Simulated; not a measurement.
# Mg, first-principles data

Mg:
```yaml
crystal:
  lattice:
    - [3.18895, 0.00000, 0.00000]
    - [-1.59448, 2.76171, 0.00000]
    - [0.00000, 0.00000, 5.10776]
  atoms:
    - { symbol: Mg, position: [0.33333, 0.66667, 0.75000] }
    - { symbol: Mg, position: [0.66667, 0.33333, 0.25000] }
```

Space group P6_3/mmc (No. 194), hcp (Mg type); conventional cell a = b = 3.1890 Å, c = 5.1078 Å, α = β = 90.00°, γ = 120.00°.

Method: DFT-PBEsol with PAW potentials. Geometry: relaxed at this level of theory. Other levels are named where they apply.

Cell and energy:

```yaml
volume_per_atom: 22.49 Å³
density: 1.79 g/cm³
```

Electronic structure:

```yaml
electronic_character: metallic (no gap)
Density of states at the Fermi level: 0.40 states/eV per atom (mean over ±0.08 eV)
```

Mechanics:

```yaml
Bulk modulus (Birch–Murnaghan fit): 37.2 GPa
Pressure derivative B′: 4.0
Elastic constants (relaxed ions, GPa): C11 = 60.9, C12 = 28.7, C13 = 21.6, C33 = 72.3, C44 = 19.0
mechanical_stability: stable (all eigenvalues of C positive)
hill_bulk_and_shear_moduli: 37.5 and 18.7 GPa
Young's modulus: 48.2 GPa
Poisson's ratio: 0.29
debye_temperature_from_the_elastic_constants: 380 K
```

Phonons:

```yaml
highest_zone_centre_frequency: 257 cm⁻¹
zone_centre_stability: no imaginary mode at Γ
```

Measured values beside these (the calculation is for a static lattice, so differences also hold thermal and zero-point effects unless the basis says static lattice):

```tsv
quantity	measured	PBEsol	basis and source
V (Å³/atom)	22.65	22.49	static lattice; 0 K; as given in K. Lejaeghere, V. Van Speybroeck, G. Van Oost et al., Critical reviews in solid state and materials sciences (2013), arXiv:1204.2733
B₀ (GPa)	38.6	37.2	static lattice; 0 K; as given in K. Lejaeghere, V. Van Speybroeck, G. Van Oost et al., Critical reviews in solid state and materials sciences (2013), arXiv:1204.2733
C11 (GPa)	63.5	60.9	0 K or low temperature; 0 K; extrapolated to 0 K; zero-point effects included; as given in arXiv:2305.03577
C12 (GPa)	25.9	28.7	0 K or low temperature; 0 K; extrapolated to 0 K; zero-point effects included; as given in arXiv:2305.03577
C13 (GPa)	21.7	21.6	0 K or low temperature; 0 K; extrapolated to 0 K; zero-point effects included; as given in arXiv:2305.03577
C33 (GPa)	66.5	72.3	0 K or low temperature; 0 K; extrapolated to 0 K; zero-point effects included; as given in arXiv:2305.03577
C44 (GPa)	18.4	19.0	0 K or low temperature; 0 K; extrapolated to 0 K; zero-point effects included; as given in arXiv:2305.03577
```

The cell was relaxed with PBEsol under the symmetry of its start. As this level gives no gap, shear constants depend on the k-mesh and smearing (Fermi–Dirac, 0.1 eV here). As this level gives no gap, phonon frequencies hold no LO–TO term and depend on the k-mesh and smearing (Fermi–Dirac, 0.1 eV here). Axis ratios of metals converge slowly with the k-mesh, so a and c are less sure than the volume. On the denser mesh and wider smearing of the elastic run this cell carries a stress of 0.5 GPa.

Potentials: the earlier of the program's two PAW sets. The files were generated under PBE; for other functionals the program regenerates the frozen cores, and for LDA and PBEsol the local potential too.
